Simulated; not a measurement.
# [NH4]+ (ammonium): levels of theory compared

Wanted: a comparison of 6 runs (UHF/3-21G, MP2/3-21G, UMP2/3-21G, UMP2/6-31G, CCSD(T)/3-21G, UCCSD(T)/3-21G) of [NH4]+ (ammonium). 

The calculation is run with an electronic-structure code.

2 further runs of the same task are left out: 2 set aside as unsound or not needed.

**What is known from experiment.**

The rotational data for the gas-phase ion belong to the deuterated isotopologue $\mathrm{NH_3D^+}$, a prolate symmetric top. Its ground-state constant is $B_0 = 131412.1315 \pm 0.013$ MHz ($1\sigma$), from millimetre-wave action spectroscopy of ions in a 4 K trap, fitted together with earlier ro-vibrational data [2]. The $J_K = 1_0$–$0_0$ frequency, equal to $2B_0 - 4D_J$, is $262817 \pm 6$ MHz ($3\sigma$), derived from infrared laser spectra, in a discharge, of the isotopologue's $\nu_4$ band, which is an N–H stretch and not the bend that carries this label in $\mathrm{NH_4^+}$ [1]. Zero-point motion places $B_0$ slightly below the equilibrium constant.

The vibrational values come from infrared spectra of ions in ices. The $\nu_4$ bend lies near 1450 cm$^{-1}$ in unphotolysed HNCO/NH$_3$ ice warmed to 120 K [4], near 1475 cm$^{-1}$ in photolysed H$_2$O/CO$_2$/NH$_3$/O$_2$ ices at 160 K [4], and near 1490 cm$^{-1}$ in ion-irradiated H$_2$O:NH$_3$:CO ice at 13 K [3]. Differences in matrix, counterion and temperature may explain the spread. A broad feature at 3000 cm$^{-1}$ in the HNCO/NH$_3$ ice is assigned to $\nu_1$, following earlier literature, and blends with overtones and combinations [4]. That stretch is infrared-inactive in the free tetrahedral ion, so the feature is a doubtful measure of its frequency.

Sources

[1] "Improved determination of the 1(0)-0(0) rotational frequency of NH3D+ from the high resolution spectrum of the v4 infrared band" (2013, arXiv:1306.3792)
[2] "Laboratory rotational ground state transitions of NH$_3$D$^+$ and CF$^+$" (2016, arXiv:1607.02369)
[3] "Radiolysis of ammonia-containing ices by energetic, heavy and highly charged ions inside dense astrophysical environments" (2009, arXiv:0910.3595)
[4] "Origin of the 6.85 micron band near young stellar objects: The ammonium ion (NH4+) revisited" (2002, arXiv:astro-ph/0212230)

This is context; the session makes no direct comparison.

## Step 1: Starting point

The species is [NH4]+ (5 atoms), meant as a singlet with charge +1. As SMILES, `[NH4+]`. The H2–N1 distance was set to 2.047 Å, away from the relaxed value. At this shape a bond of the SMILES string is far longer than usual.

Bond lengths: N1–H3 1.024 Å, N1–H4 1.024 Å, N1–H5 1.024 Å. Angles: H3–N1–H4 109.5°, H3–N1–H5 109.5°, H4–N1–H5 109.5°.

## Step 2: The energy at UHF/3-21G (run 1)

in.yaml

```yaml
crystal:
  periodic: [false, false, false]
  atoms:
    - symbol: "N"
      position_ang: [-0.453289, 0.447859, -0.800973]
    - symbol: H
      position_ang: [0.453330, -0.447860, 0.801010]
    - symbol: H
      position_ang: [-1.425729, 0.664029, -0.565763]
    - symbol: H
      position_ang: [-0.429359, -0.185611, -1.604623]
    - symbol: H
      position_ang: [0.041861, 1.312979, -1.033553]
basis:
  gaussian: {orbitals: 3-21G.json}
total_charge: 1
magnetization: {spin_polarized: true}
hamiltonian: {xc: hf}
accuracy: high
```

The basis set 3-21G is read from a file made from the Basis Set Exchange's data (not shown).

Launch:

```sh
dft run in.yaml --threads 1 --pin off --max-ram 3480MiB --events-out events.jsonl --progress --plain --runs-dir runs
```

The log of the run:

```text
Warning: RAYON_NUM_THREADS=1 ignored (pool sized by the plan → 1); use --threads N
Functional definition: HF
  name "HF"
  exchange = exact_x
  correlation = 0
333 factors; integrals over basis functions are off by at most 1.7e-8 eV
mean field evaluation 1: about -1519.2732 eV, gradient 3.6e1 eV
mean field evaluation 2: about -1519.2672 eV, gradient 3.6e1 eV
mean field evaluation 4: about -1524.9345 eV, gradient 1.3e0 eV
mean field evaluation 8: about -1524.9570 eV, gradient 4.9e-5 eV
mean field evaluation 16: about -1525.6292 eV, gradient 3.2e0 eV
mean field evaluation 32: about -1525.7609 eV, gradient 4.1e-4 eV
mean field -1525.76089135 eV, -56.0706785592 hartree, gradient 6.5e-8 eV, S^2 0.704478; 2 other end points of the search recorded, 0 dependent functions left out
reference -1525.76089135 eV, -56.0706785592 hartree; 5, 5 occupied and 12, 12 virtual orbitals, 333 factors
Total energy: -1525.76089135 eV, -56.0706785592 hartree
```

Run time: 0.1 s. Hardware: 1 thread of Arm Neoverse V1, shared host.

## Step 3: A single-point energy at MP2/3-21G (run 2)

run.yaml

```yaml
crystal:
  periodic: [false, false, false]
  atoms:
    - {symbol: N, position_ang: [-0.453289, 0.447859, -0.800973]}
    - {symbol: H, position_ang: [0.453330, -0.447860, 0.801010]}
    - {symbol: H, position_ang: [-1.425729, 0.664029, -0.565763]}
    - {symbol: H, position_ang: [-0.429359, -0.185611, -1.604623]}
    - {symbol: H, position_ang: [0.041861, 1.312979, -1.033553]}
basis:
  gaussian: {orbitals: 3-21G.json}
total_charge: 1
correlation: {method: mp2, frozen_orbitals: {H: 0, "N": 1}}
accuracy: high
```

The basis set 3-21G is read from a file made from the Basis Set Exchange's data (not shown).

Launch:

```sh
dft run run.yaml --threads 1 --pin off --max-ram 3480MiB --events-out events.jsonl --progress --plain --runs-dir runs
```

The log of the run:

```text
Warning: RAYON_NUM_THREADS=1 ignored (pool sized by the plan → 1); use --threads N
[... 4 set-up lines as earlier in the session ...]
333 factors; integrals over basis functions are off by at most 1.7e-8 eV
mean field evaluation 1: about -1519.2732 eV, gradient 5.1e1 eV
mean field evaluation 2: about -1519.2672 eV, gradient 5.1e1 eV
mean field evaluation 4: about -1524.9345 eV, gradient 1.8e0 eV
mean field evaluation 8: about -1524.9570 eV, gradient 5.4e-5 eV
mean field -1524.95699106 eV, -56.0411357686 hartree, gradient 1.5e-8 eV, S^2 0.000000; 0 other end points of the search recorded, 0 dependent functions left out; unrestricted orbitals would lower it
mean field evaluation 16: about -1525.6125 eV, gradient 3.1e0 eV
1 core orbitals not correlated: weight in the atoms' cores, before any rotation towards them, 1.000 or more for the frozen orbitals, at most 0.000 for the correlated occupied ones
reference -1524.95699106 eV, -56.0411357686 hartree; 4, 4 occupied and 12, 12 virtual orbitals, 333 factors
second order -3.88566825 eV of doubles, -0.00000000 eV of singles
Total energy: -1528.84265931 eV, -56.1839314430 hartree
```

Wall time 0.08 s (1 thread of Arm Neoverse V1, shared host).

Runs 3 to 5 aren't shown in full; the table further down has their settings and results.

## Step 4: The energy at UCCSD(T)/3-21G (run 6)

Changes to in.yaml since step 2:

```diff
@@ -3,3 +3,3 @@
   atoms:
-    - symbol: "N"
+    - symbol: N
       position_ang: [-0.453289, 0.447859, -0.800973]
@@ -16,4 +16,5 @@
 total_charge: 1
-magnetization: {spin_polarized: true}
-hamiltonian: {xc: hf}
+magnetization: {spin_polarized: true, initial_magnetization: 0}
+correlation: {method: ccsd_t, frozen_orbitals: {H: 0, "N": 1}}
 accuracy: high
+scf: {omitted_lower_state_checks: [cluster_reference, increment]}
```

The basis set 3-21G is read from a file made from the Basis Set Exchange's data (not shown).

Launch:

```sh
dft run in.yaml --threads 1 --pin off --max-ram 3480MiB --events-out events.jsonl --progress --plain --runs-dir runs
```

The log of the run (excerpt; [...] marks lines left out):

```text
Warning: RAYON_NUM_THREADS=1 ignored (pool sized by the plan → 1); use --threads N
[... 2 set-up lines as earlier in the session ...]
[...]
333 factors; integrals over basis functions are off by at most 1.7e-8 eV
[...]
mean field -1525.76089135 eV, -56.0706785592 hartree, gradient 6.5e-8 eV, S^2 0.704478; 5 other end points of the search recorded, 0 dependent functions left out
1 core orbitals not correlated: weight in the atoms' cores, before any rotation towards them, 1.000 or more for the frozen orbitals, at most 0.000 for the correlated occupied ones
reference -1525.76089135 eV, -56.0706785592 hartree; 4, 4 occupied and 12, 12 virtual orbitals, 333 factors
second order -2.72971487 eV of doubles, -0.00000000 eV of singles
cycle   1  -2.98259978 eV  change   -2.5e-1 eV  update   6.3e-2
[...]
cycle  27  -3.72352623 eV  change  -2.6e-10 eV  update  1.5e-10
perturbative correction -0.11112096 eV, -0.0040836200 hartree
Total energy: -1529.59553854 eV, -56.2115992441 hartree
Checks for a lower state left out: cluster_reference, increment
```

Run time: 0.22 s. Hardware: 1 thread of Arm Neoverse V1, shared host.

## Step 5: Overview of the runs

| run | level | frozen core orbitals | energy (Eh) | ⟨S²⟩ | wall time |
| --- | --- | --- | --- | --- | --- |
| 1 | UHF/3-21G | – | -56.070679 | 0.704 | 0.1 s |
| 2 | MP2/3-21G | 1 | -56.183931 | – | 0.08 s |
| 3 | UMP2/3-21G | 1 | -56.170994 | 0.704 | 0.1 s |
| 4 | UMP2/6-31G | 1 | -56.453913 | 0.698 | 0.14 s |
| 5 | CCSD(T)/3-21G | 1 | -56.213746 | – | 0.12 s |
| 6 | UCCSD(T)/3-21G | 1 | -56.211599 | 0.704 | 0.22 s |

## Step 6: Outcome

```
                                         quantity         value
                              run 6: total energy  -56.21160 Eh
run 6: correlation energy (1 core orbital frozen)    -140.9 mEh
                            run 6: (T) correction     -4.08 mEh
         run 6: ⟨S²⟩ of the reference determinant         0.704
                             run 6: T1 diagnostic         0.107
```

In words: Below the UHF energy at the same shape and in the same basis (3-21G): MP2 -113.3 mEh; UMP2 -100.3 mEh; CCSD(T) -143.1 mEh; UCCSD(T) -140.9 mEh. Some of these start from another determinant than that one, so these aren't their correlation energies. In run 5 the T1 diagnostic is large, so a single reference may not serve. In runs 2, 5 the log says that unrestricted orbitals would lower the reference, so the values rest on an unstable closed-shell determinant (other closed-shell runs at this shape may share the fault). Spin contamination of the reference: run 1 ⟨S²⟩ = 0.70, run 3 ⟨S²⟩ = 0.70, run 6 ⟨S²⟩ = 0.70, run 4 ⟨S²⟩ = 0.70. Where it is this large, the reference is a mixture of spin states, and values that rest on it are in doubt. All runs together took 0.76 s, the longest 0.22 s.
